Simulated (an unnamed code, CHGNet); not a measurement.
# 1T (CdI2-type) SnSe2: properties by level of theory

Reference values: lattice parameter c 6.14 Å (measured, temperature not stated, no zero-point or thermal correction; as tabulated in Gonzalez and Oleynik (2016), arXiv:1609.04381).

| level (code) | lattice parameter a (Å) | lattice parameter c (Å) |
|---|---|---|
| CHGNet 0.3.0 | 3.864 | 7.132 |
| rVV10 (unnamed code) | 3.935 | ? |
| HSE06-D3(BJ) (unnamed code) | 3.781 | ? |
| r²SCAN0 (unnamed code) | ? | ? |

**Question.** Fill in the missing entries.

**Answer.** 
- rVV10 (unnamed code), lattice parameter c (Å): 6.041
- HSE06-D3(BJ) (unnamed code), lattice parameter c (Å): 5.967
- r²SCAN0 (unnamed code), lattice parameter a (Å): 3.810
- r²SCAN0 (unnamed code), lattice parameter c (Å): 6.558

Machine-learned potentials (CHGNet 0.3.0) are trained on DFT data: a solid inside that data is no test of them.

Caveat: the cell comes from a level without a dispersion term, which matters for the spacing of layers, chains or molecules (r²SCAN0). The unnamed code's density-functional and Hartree–Fock values are scalar-relativistic unless marked +SOC, with PAW data made under PBE.

Computed values are for the static lattice.
